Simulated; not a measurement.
# NH4+ (singlet): B3LYP, r2SCAN0, wB97M-V over a scan of the scale of all distances, cc-pVDZ

Aim: run NH4+ (singlet) with these functionals over a scan of the scale of all distances, and hold them against the top wave-function level at the same points.

Program: an electronic-structure code, Gaussian basis. Level of theory: cc-pVDZ, all electrons in the functionals. These are calculated values, not measurements.

To be run: B3LYP, r2SCAN0, wB97M-V, at 0.864; 1.000; 1.114; 1.283; 1.527; 1.758; 1.965; 2.357.

14 further runs of the same task are left out: 1 for a mislabelled method, 1 for a known fault of the program, 10 that didn't finish, 2 set aside as unsound or not needed.

### 1 The geometry

The geometry derives from a PBE0/def2-TZVP stationary point (not a proven minimum). All distances are scaled together.

5 atoms, charge 1, spin multiplicity 1.

Atoms are counted from 1 here; the program's logs count them from 0.

Bond lengths: N1–H2 1.024 Å, N1–H3 1.024 Å, N1–H4 1.024 Å, N1–H5 1.024 Å. Angles: H2–N1–H3 109.5°, H2–N1–H4 109.5°, H2–N1–H5 109.5°, H3–N1–H4 109.5°, H3–N1–H5 109.5°, H4–N1–H5 109.5°.

No dispersion term is added; wB97M-V holds VV10 nonlocal correlation. B3LYP takes the VWN-RPA correlation.

The geometry shown and the zero of energy belong to the point 1.000. The yardstick, RCCSDT(Q), and other wave-function levels (R restricted, U unrestricted, valence and pair active spaces) come from earlier runs.

### 2 B3LYP, 0.864

The input, in.yaml:

```yaml
crystal:
  periodic: [false, false, false]
  atoms:
    - {symbol: N, position_ang: [0.000000, 0.000000, 0.000000]}
    - {symbol: H, position_ang: [0.510057, 0.511749, 0.509945]}
    - {symbol: H, position_ang: [-0.512284, -0.508245, 0.511215]}
    - {symbol: H, position_ang: [-0.508881, 0.509412, -0.513447]}
    - {symbol: H, position_ang: [0.511109, -0.512917, -0.507713]}
basis:
  gaussian: {orbitals: cc-pVDZ}
total_charge: 1
hamiltonian: {xc: {name: B3LYP}}
```

Command:

```console
$ dft run in.yaml --threads 1 --pin off --events-out ev --progress --plain --max-ram 2393MiB
```

Log, cut to the lines that bear on the results:

```text
Functional definition: B3LYP
  name "B3LYP"
  cite "Stephens, Devlin, Chabalowski & Frisch, J. Phys. Chem. 98, 11623 (1994) doi:10.1021/j100096a001"
  cite "Becke, Phys. Rev. A 38, 3098 (1988) doi:10.1103/PhysRevA.38.3098"
  cite "Lee, Yang & Parr, Phys. Rev. B 37, 785 (1988) doi:10.1103/PhysRevB.37.785"
  cite "Vosko, Wilk & Nusair, Can. J. Phys. 58, 1200 (1980) doi:10.1139/p80-159"
[...]
430 factors; their error is unknown
[...]
mean field -1545.82741426 eV, -56.8081096744 hartree, gradient 2.0e-5 eV, S^2 0.000000; 0 other end points of the search recorded, 0 dependent functions left out
reference -1545.82753203 eV, -56.8081140027 hartree; 5, 5 occupied and 29, 29 virtual orbitals, 430 factors
Total energy: -1545.82753203 eV, -56.8081140027 hartree
```

It took 0.25 s on 1 thread of Intel Xeon Platinum 8375C at 2.90GHz, shared host.

### 3 B3LYP, 1.000

The input, in.yaml:

```yaml
crystal:
  periodic: [false, false, false]
  atoms:
    - {symbol: N, position_ang: [0.000000, 0.000000, 0.000000]}
    - {symbol: H, position_ang: [0.590343, 0.592302, 0.590214]}
    - {symbol: H, position_ang: [-0.592921, -0.588246, 0.591684]}
    - {symbol: H, position_ang: [-0.588983, 0.589598, -0.594267]}
    - {symbol: H, position_ang: [0.591561, -0.593654, -0.587631]}
basis:
  gaussian: {orbitals: cc-pVDZ}
total_charge: 1
hamiltonian: {xc: {name: B3LYP}}
```

Launched as before.

Log, cut to the lines that bear on the results:

```text
Functional definition: B3LYP
  name "B3LYP"
  cite "Stephens, Devlin, Chabalowski & Frisch, J. Phys. Chem. 98, 11623 (1994) doi:10.1021/j100096a001"
  cite "Becke, Phys. Rev. A 38, 3098 (1988) doi:10.1103/PhysRevA.38.3098"
  cite "Lee, Yang & Parr, Phys. Rev. B 37, 785 (1988) doi:10.1103/PhysRevB.37.785"
  cite "Vosko, Wilk & Nusair, Can. J. Phys. 58, 1200 (1980) doi:10.1139/p80-159"
[...]
430 factors; their error is unknown
[...]
mean field -1548.31469813 eV, -56.8995156709 hartree, gradient 7.9e-5 eV, S^2 0.000000; 0 other end points of the search recorded, 0 dependent functions left out
reference -1548.31483554 eV, -56.8995207204 hartree; 5, 5 occupied and 29, 29 virtual orbitals, 430 factors
Total energy: -1548.31483554 eV, -56.8995207204 hartree
```

Wall time 0.3 s (1 thread of Intel Xeon Platinum 8375C at 2.90GHz, shared host).

### 4 B3LYP, 1.114

The input, in.yaml:

```yaml
crystal:
  periodic: [false, false, false]
  atoms:
    - {symbol: N, position_ang: [0.000000, 0.000000, 0.000000]}
    - {symbol: H, position_ang: [0.657642, 0.659825, 0.657498]}
    - {symbol: H, position_ang: [-0.660514, -0.655306, 0.659136]}
    - {symbol: H, position_ang: [-0.656127, 0.656812, -0.662013]}
    - {symbol: H, position_ang: [0.658999, -0.661330, -0.654621]}
basis:
  gaussian: {orbitals: cc-pVDZ}
total_charge: 1
hamiltonian: {xc: {name: B3LYP}}
```

The command is unchanged.

Log, cut to the lines that bear on the results:

```text
Functional definition: B3LYP
  name "B3LYP"
  cite "Stephens, Devlin, Chabalowski & Frisch, J. Phys. Chem. 98, 11623 (1994) doi:10.1021/j100096a001"
  cite "Becke, Phys. Rev. A 38, 3098 (1988) doi:10.1103/PhysRevA.38.3098"
  cite "Lee, Yang & Parr, Phys. Rev. B 37, 785 (1988) doi:10.1103/PhysRevB.37.785"
  cite "Vosko, Wilk & Nusair, Can. J. Phys. 58, 1200 (1980) doi:10.1139/p80-159"
[...]
430 factors; their error is unknown
[...]
mean field -1547.52941958 eV, -56.8706572164 hartree, gradient 6.3e-5 eV, S^2 0.000000; 0 other end points of the search recorded, 0 dependent functions left out
reference -1547.52955649 eV, -56.8706622479 hartree; 5, 5 occupied and 29, 29 virtual orbitals, 430 factors
Total energy: -1547.52955649 eV, -56.8706622479 hartree
```

Run time: 0.3 s. Hardware: 1 thread of Intel Xeon Platinum 8375C at 2.90GHz, shared host.

From 1.000: +75.8 kJ/mol.

### 5 B3LYP, 1.283

The input, in.yaml:

```yaml
crystal:
  periodic: [false, false, false]
  atoms:
    - {symbol: N, position_ang: [0.000000, 0.000000, 0.000000]}
    - {symbol: H, position_ang: [0.757410, 0.759924, 0.757244]}
    - {symbol: H, position_ang: [-0.760718, -0.754720, 0.759131]}
    - {symbol: H, position_ang: [-0.755665, 0.756454, -0.762444]}
    - {symbol: H, position_ang: [0.758973, -0.761658, -0.753931]}
basis:
  gaussian: {orbitals: cc-pVDZ}
total_charge: 1
hamiltonian: {xc: {name: B3LYP}}
```

Launched as before.

Log, cut to the lines that bear on the results:

```text
Functional definition: B3LYP
  name "B3LYP"
  cite "Stephens, Devlin, Chabalowski & Frisch, J. Phys. Chem. 98, 11623 (1994) doi:10.1021/j100096a001"
  cite "Becke, Phys. Rev. A 38, 3098 (1988) doi:10.1103/PhysRevA.38.3098"
  cite "Lee, Yang & Parr, Phys. Rev. B 37, 785 (1988) doi:10.1103/PhysRevB.37.785"
  cite "Vosko, Wilk & Nusair, Can. J. Phys. 58, 1200 (1980) doi:10.1139/p80-159"
[...]
430 factors; their error is unknown
[...]
mean field -1544.47851724 eV, -56.7585386233 hartree, gradient 3.9e-6 eV, S^2 0.000000; 0 other end points of the search recorded, 0 dependent functions left out
reference -1544.47867291 eV, -56.7585443443 hartree; 5, 5 occupied and 29, 29 virtual orbitals, 430 factors
Total energy: -1544.47867291 eV, -56.7585443443 hartree
```

It took 0.33 s on 1 thread of Intel Xeon Platinum 8375C at 2.90GHz, shared host.

From 1.000: +370.1 kJ/mol.

### 6 B3LYP, 1.527

The input, in.yaml:

```yaml
crystal:
  periodic: [false, false, false]
  atoms:
    - {symbol: N, position_ang: [0.000000, 0.000000, 0.000000]}
    - {symbol: H, position_ang: [0.901454, 0.904446, 0.901256]}
    - {symbol: H, position_ang: [-0.905391, -0.898252, 0.903502]}
    - {symbol: H, position_ang: [-0.899377, 0.900316, -0.907445]}
    - {symbol: H, position_ang: [0.903314, -0.906509, -0.897313]}
basis:
  gaussian: {orbitals: cc-pVDZ}
total_charge: 1
magnetization: {spin_polarized: true, initial_magnetization: 0}
hamiltonian: {xc: {name: B3LYP}}
```

The command is unchanged.

Log, cut to the lines that bear on the results:

```text
Functional definition: B3LYP
  name "B3LYP"
  cite "Stephens, Devlin, Chabalowski & Frisch, J. Phys. Chem. 98, 11623 (1994) doi:10.1021/j100096a001"
  cite "Becke, Phys. Rev. A 38, 3098 (1988) doi:10.1103/PhysRevA.38.3098"
  cite "Lee, Yang & Parr, Phys. Rev. B 37, 785 (1988) doi:10.1103/PhysRevB.37.785"
  cite "Vosko, Wilk & Nusair, Can. J. Phys. 58, 1200 (1980) doi:10.1139/p80-159"
[...]
330 factors; integrals over basis functions are off by at most 3.9e-4 eV
[...]
mean field -1539.21160109 eV, -56.5649830249 hartree, gradient 2.3e-5 eV, S^2 0.000000; 0 other end points of the search recorded, 0 dependent functions left out
reference -1539.21180313 eV, -56.5649904498 hartree; 5, 5 occupied and 29, 29 virtual orbitals, 330 factors
Total energy: -1539.21180313 eV, -56.5649904498 hartree
```

It took 0.48 s on 1 thread of Intel Xeon Platinum 8375C at 2.90GHz, shared host.

From the report: ⟨S²⟩ of the determinant 0.000 (pure singlet: 0.00).

From 1.000: +878.3 kJ/mol.

### 7 B3LYP, 1.758

The input, in.yaml:

```yaml
crystal:
  periodic: [false, false, false]
  atoms:
    - {symbol: N, position_ang: [0.000000, 0.000000, 0.000000]}
    - {symbol: H, position_ang: [1.037823, 1.041267, 1.037596]}
    - {symbol: H, position_ang: [-1.042355, -1.034137, 1.040181]}
    - {symbol: H, position_ang: [-1.035432, 1.036513, -1.044721]}
    - {symbol: H, position_ang: [1.039964, -1.043643, -1.033056]}
basis:
  gaussian: {orbitals: cc-pVDZ}
total_charge: 1
magnetization: {spin_polarized: true, initial_magnetization: 0}
hamiltonian: {xc: {name: B3LYP}}
```

Launched as before.

Log, cut to the lines that bear on the results:

```text
Functional definition: B3LYP
  name "B3LYP"
  cite "Stephens, Devlin, Chabalowski & Frisch, J. Phys. Chem. 98, 11623 (1994) doi:10.1021/j100096a001"
  cite "Becke, Phys. Rev. A 38, 3098 (1988) doi:10.1103/PhysRevA.38.3098"
  cite "Lee, Yang & Parr, Phys. Rev. B 37, 785 (1988) doi:10.1103/PhysRevB.37.785"
  cite "Vosko, Wilk & Nusair, Can. J. Phys. 58, 1200 (1980) doi:10.1139/p80-159"
[...]
310 factors; integrals over basis functions are off by at most 1.5e-3 eV
[...]
mean field -1534.77783378 eV, -56.4020450815 hartree, gradient 9.5e-6 eV, S^2 0.040552; 6 other end points of the search recorded, 0 dependent functions left out
reference -1534.77801522 eV, -56.4020517495 hartree; 5, 5 occupied and 29, 29 virtual orbitals, 310 factors
Total energy: -1534.77801522 eV, -56.4020517495 hartree
```

It took 1.4 s on 1 thread of Intel Xeon Platinum 8375C at 2.90GHz, shared host.

From the report: ⟨S²⟩ of the determinant 0.041 (pure singlet: 0.00).

From 1.000: +1306.1 kJ/mol.

### 8 B3LYP, 1.965

The input, in.yaml:

```yaml
crystal:
  periodic: [false, false, false]
  atoms:
    - {symbol: N, position_ang: [0.000000, 0.000000, 0.000000]}
    - {symbol: H, position_ang: [1.160024, 1.163874, 1.159770]}
    - {symbol: H, position_ang: [-1.165090, -1.155904, 1.162659]}
    - {symbol: H, position_ang: [-1.157351, 1.158559, -1.167734]}
    - {symbol: H, position_ang: [1.162417, -1.166529, -1.154695]}
basis:
  gaussian: {orbitals: cc-pVDZ}
total_charge: 1
magnetization: {spin_polarized: true, initial_magnetization: 0}
hamiltonian: {xc: {name: B3LYP}}
```

Same command.

Log, cut to the lines that bear on the results:

```text
Functional definition: B3LYP
  name "B3LYP"
  cite "Stephens, Devlin, Chabalowski & Frisch, J. Phys. Chem. 98, 11623 (1994) doi:10.1021/j100096a001"
  cite "Becke, Phys. Rev. A 38, 3098 (1988) doi:10.1103/PhysRevA.38.3098"
  cite "Lee, Yang & Parr, Phys. Rev. B 37, 785 (1988) doi:10.1103/PhysRevB.37.785"
  cite "Vosko, Wilk & Nusair, Can. J. Phys. 58, 1200 (1980) doi:10.1139/p80-159"
[...]
310 factors; integrals over basis functions are off by at most 8.7e-4 eV
[...]
mean field -1532.07052948 eV, -56.3025534835 hartree, gradient 1.7e-5 eV, S^2 1.205876; 3 other end points of the search recorded, 0 dependent functions left out
reference -1532.07071303 eV, -56.3025602292 hartree; 5, 5 occupied and 29, 29 virtual orbitals, 310 factors
Total energy: -1532.07071303 eV, -56.3025602292 hartree
```

Run time: 1.6 s. Hardware: 1 thread of Intel Xeon Platinum 8375C at 2.90GHz, shared host.

From the report: ⟨S²⟩ of the determinant 1.206 (pure singlet: 0.00). The determinant is far from a pure spin state, so its energy mixes those of several spin states (harmless only where they are near-degenerate, as at dissociation).

From 1.000: +1567.3 kJ/mol.

### 9 B3LYP, 2.357

The input, in.yaml:

```yaml
crystal:
  periodic: [false, false, false]
  atoms:
    - {symbol: N, position_ang: [0.000000, 0.000000, 0.000000]}
    - {symbol: H, position_ang: [1.391439, 1.396056, 1.391134]}
    - {symbol: H, position_ang: [-1.397515, -1.386497, 1.394600]}
    - {symbol: H, position_ang: [-1.388233, 1.389682, -1.400687]}
    - {symbol: H, position_ang: [1.394309, -1.399242, -1.385047]}
basis:
  gaussian: {orbitals: cc-pVDZ}
total_charge: 1
magnetization: {spin_polarized: true, initial_magnetization: 0}
hamiltonian: {xc: {name: B3LYP}}
```

Same command.

Log, cut to the lines that bear on the results:

```text
Functional definition: B3LYP
  name "B3LYP"
  cite "Stephens, Devlin, Chabalowski & Frisch, J. Phys. Chem. 98, 11623 (1994) doi:10.1021/j100096a001"
  cite "Becke, Phys. Rev. A 38, 3098 (1988) doi:10.1103/PhysRevA.38.3098"
  cite "Lee, Yang & Parr, Phys. Rev. B 37, 785 (1988) doi:10.1103/PhysRevB.37.785"
  cite "Vosko, Wilk & Nusair, Can. J. Phys. 58, 1200 (1980) doi:10.1139/p80-159"
[...]
316 factors; integrals over basis functions are off by at most 6.5e-4 eV
[...]
mean field -1529.93980895 eV, -56.2242509484 hartree, gradient 1.3e-5 eV, S^2 2.439064; 13 other end points of the search recorded, 0 dependent functions left out
reference -1529.94002654 eV, -56.2242589448 hartree; 5, 5 occupied and 29, 29 virtual orbitals, 316 factors
Total energy: -1529.94002654 eV, -56.2242589448 hartree
```

Run time: 3.9 s. Hardware: 1 thread of Intel Xeon Platinum 8375C at 2.90GHz, shared host.

From the report: ⟨S²⟩ of the determinant 2.439 (pure singlet: 0.00). The determinant is far from a pure spin state, so its energy mixes those of several spin states (harmless only where they are near-degenerate, as at dissociation).

From 1.000: +1772.9 kJ/mol.

### 10 r2SCAN0, 0.864

The input, in.yaml:

```yaml
crystal:
  periodic: [false, false, false]
  atoms:
    - {symbol: N, position_ang: [0.000000, 0.000000, 0.000000]}
    - {symbol: H, position_ang: [0.510057, 0.511749, 0.509945]}
    - {symbol: H, position_ang: [-0.512284, -0.508245, 0.511215]}
    - {symbol: H, position_ang: [-0.508881, 0.509412, -0.513447]}
    - {symbol: H, position_ang: [0.511109, -0.512917, -0.507713]}
basis:
  gaussian: {orbitals: cc-pVDZ}
total_charge: 1
hamiltonian: {xc: {name: r2SCAN0}}
```

Same command.

Log, cut to the lines that bear on the results:

```text
Functional definition: r2SCAN0
  name "r2SCAN0"
  cite "Bursch, Neugebauer, Ehlert & Grimme, J. Chem. Phys. 156, 134105 (2022) doi:10.1063/5.0086040"
  cite "Furness, Kaplan, Ning, Perdew & Sun, J. Phys. Chem. Lett. 11, 8208 (2020) doi:10.1021/acs.jpclett.0c02405"
  cite "Furness, Kaplan, Ning, Perdew & Sun, J. Phys. Chem. Lett. 11, 9248 (2020) doi:10.1021/acs.jpclett.0c03077"
  parent r2scan
[...]
430 factors; their error is unknown
[...]
mean field -1544.90913038 eV, -56.7743633643 hartree, gradient 2.0e-5 eV, S^2 0.000000; 0 other end points of the search recorded, 0 dependent functions left out
reference -1544.90913403 eV, -56.7743634984 hartree; 5, 5 occupied and 29, 29 virtual orbitals, 430 factors
Total energy: -1544.90913403 eV, -56.7743634984 hartree
```

It took 0.54 s on 1 thread of Intel Xeon Platinum 8375C at 2.90GHz, shared host.

### 11 r2SCAN0, 1.000

The input, in.yaml:

```yaml
crystal:
  periodic: [false, false, false]
  atoms:
    - {symbol: N, position_ang: [0.000000, 0.000000, 0.000000]}
    - {symbol: H, position_ang: [0.590343, 0.592302, 0.590214]}
    - {symbol: H, position_ang: [-0.592921, -0.588246, 0.591684]}
    - {symbol: H, position_ang: [-0.588983, 0.589598, -0.594267]}
    - {symbol: H, position_ang: [0.591561, -0.593654, -0.587631]}
basis:
  gaussian: {orbitals: cc-pVDZ}
total_charge: 1
hamiltonian: {xc: {name: r2SCAN0}}
```

The command is unchanged.

Log, cut to the lines that bear on the results:

```text
Functional definition: r2SCAN0
  name "r2SCAN0"
  cite "Bursch, Neugebauer, Ehlert & Grimme, J. Chem. Phys. 156, 134105 (2022) doi:10.1063/5.0086040"
  cite "Furness, Kaplan, Ning, Perdew & Sun, J. Phys. Chem. Lett. 11, 8208 (2020) doi:10.1021/acs.jpclett.0c02405"
  cite "Furness, Kaplan, Ning, Perdew & Sun, J. Phys. Chem. Lett. 11, 9248 (2020) doi:10.1021/acs.jpclett.0c03077"
  parent r2scan
[...]
430 factors; their error is unknown
[...]
mean field -1547.22384133 eV, -56.8594274230 hartree, gradient 2.5e-5 eV, S^2 0.000000; 0 other end points of the search recorded, 0 dependent functions left out
reference -1547.22384555 eV, -56.8594275779 hartree; 5, 5 occupied and 29, 29 virtual orbitals, 430 factors
Total energy: -1547.22384555 eV, -56.8594275779 hartree
```

Run time: 0.57 s. Hardware: 1 thread of Intel Xeon Platinum 8375C at 2.90GHz, shared host.

### 12 r2SCAN0, 1.114

The input, in.yaml:

```yaml
crystal:
  periodic: [false, false, false]
  atoms:
    - {symbol: N, position_ang: [0.000000, 0.000000, 0.000000]}
    - {symbol: H, position_ang: [0.657642, 0.659825, 0.657498]}
    - {symbol: H, position_ang: [-0.660514, -0.655306, 0.659136]}
    - {symbol: H, position_ang: [-0.656127, 0.656812, -0.662013]}
    - {symbol: H, position_ang: [0.658999, -0.661330, -0.654621]}
basis:
  gaussian: {orbitals: cc-pVDZ}
total_charge: 1
hamiltonian: {xc: {name: r2SCAN0}}
```

Launched as before.

Log, cut to the lines that bear on the results:

```text
Functional definition: r2SCAN0
  name "r2SCAN0"
  cite "Bursch, Neugebauer, Ehlert & Grimme, J. Chem. Phys. 156, 134105 (2022) doi:10.1063/5.0086040"
  cite "Furness, Kaplan, Ning, Perdew & Sun, J. Phys. Chem. Lett. 11, 8208 (2020) doi:10.1021/acs.jpclett.0c02405"
  cite "Furness, Kaplan, Ning, Perdew & Sun, J. Phys. Chem. Lett. 11, 9248 (2020) doi:10.1021/acs.jpclett.0c03077"
  parent r2scan
[...]
430 factors; their error is unknown
[...]
mean field -1546.28598182 eV, -56.8249617215 hartree, gradient 3.4e-5 eV, S^2 0.000000; 0 other end points of the search recorded, 0 dependent functions left out
reference -1546.28598673 eV, -56.8249619022 hartree; 5, 5 occupied and 29, 29 virtual orbitals, 430 factors
Total energy: -1546.28598673 eV, -56.8249619022 hartree
```

Wall time 0.57 s (1 thread of Intel Xeon Platinum 8375C at 2.90GHz, shared host).

From 1.000: +90.5 kJ/mol.

### 13 r2SCAN0, 1.283

The input, in.yaml:

```yaml
crystal:
  periodic: [false, false, false]
  atoms:
    - {symbol: N, position_ang: [0.000000, 0.000000, 0.000000]}
    - {symbol: H, position_ang: [0.757410, 0.759924, 0.757244]}
    - {symbol: H, position_ang: [-0.760718, -0.754720, 0.759131]}
    - {symbol: H, position_ang: [-0.755665, 0.756454, -0.762444]}
    - {symbol: H, position_ang: [0.758973, -0.761658, -0.753931]}
basis:
  gaussian: {orbitals: cc-pVDZ}
total_charge: 1
hamiltonian: {xc: {name: r2SCAN0}}
```

Launched as before.

Log, cut to the lines that bear on the results:

```text
Functional definition: r2SCAN0
  name "r2SCAN0"
  cite "Bursch, Neugebauer, Ehlert & Grimme, J. Chem. Phys. 156, 134105 (2022) doi:10.1063/5.0086040"
  cite "Furness, Kaplan, Ning, Perdew & Sun, J. Phys. Chem. Lett. 11, 8208 (2020) doi:10.1021/acs.jpclett.0c02405"
  cite "Furness, Kaplan, Ning, Perdew & Sun, J. Phys. Chem. Lett. 11, 9248 (2020) doi:10.1021/acs.jpclett.0c03077"
  parent r2scan
[...]
430 factors; their error is unknown
[...]
mean field -1543.00675014 eV, -56.7044521800 hartree, gradient 3.6e-5 eV, S^2 0.000000; 0 other end points of the search recorded, 0 dependent functions left out
reference -1543.00675577 eV, -56.7044523870 hartree; 5, 5 occupied and 29, 29 virtual orbitals, 430 factors
Total energy: -1543.00675577 eV, -56.7044523870 hartree
```

Wall time 0.51 s (1 thread of Intel Xeon Platinum 8375C at 2.90GHz, shared host).

From 1.000: +406.9 kJ/mol.

### 14 r2SCAN0, 1.527

The input, in.yaml:

```yaml
crystal:
  periodic: [false, false, false]
  atoms:
    - {symbol: N, position_ang: [0.000000, 0.000000, 0.000000]}
    - {symbol: H, position_ang: [0.901454, 0.904446, 0.901256]}
    - {symbol: H, position_ang: [-0.905391, -0.898252, 0.903502]}
    - {symbol: H, position_ang: [-0.899377, 0.900316, -0.907445]}
    - {symbol: H, position_ang: [0.903314, -0.906509, -0.897313]}
basis:
  gaussian: {orbitals: cc-pVDZ}
total_charge: 1
magnetization: {spin_polarized: true, initial_magnetization: 0}
hamiltonian: {xc: {name: r2SCAN0}}
```

Same command.

Log, cut to the lines that bear on the results:

```text
Functional definition: r2SCAN0
  name "r2SCAN0"
  cite "Bursch, Neugebauer, Ehlert & Grimme, J. Chem. Phys. 156, 134105 (2022) doi:10.1063/5.0086040"
  cite "Furness, Kaplan, Ning, Perdew & Sun, J. Phys. Chem. Lett. 11, 8208 (2020) doi:10.1021/acs.jpclett.0c02405"
  cite "Furness, Kaplan, Ning, Perdew & Sun, J. Phys. Chem. Lett. 11, 9248 (2020) doi:10.1021/acs.jpclett.0c03077"
  parent r2scan
[...]
330 factors; integrals over basis functions are off by at most 3.9e-4 eV
[...]
mean field -1537.40884218 eV, -56.4987328571 hartree, gradient 5.6e-6 eV, S^2 0.000000; 1 other end points of the search recorded, 0 dependent functions left out
reference -1537.40884919 eV, -56.4987331148 hartree; 5, 5 occupied and 29, 29 virtual orbitals, 330 factors
Total energy: -1537.40884919 eV, -56.4987331148 hartree
```

Run time: 0.9 s. Hardware: 1 thread of Intel Xeon Platinum 8375C at 2.90GHz, shared host.

From the report: ⟨S²⟩ of the determinant 0.000 (pure singlet: 0.00).

From 1.000: +947.0 kJ/mol.

(Continued in part 2 of 3.)
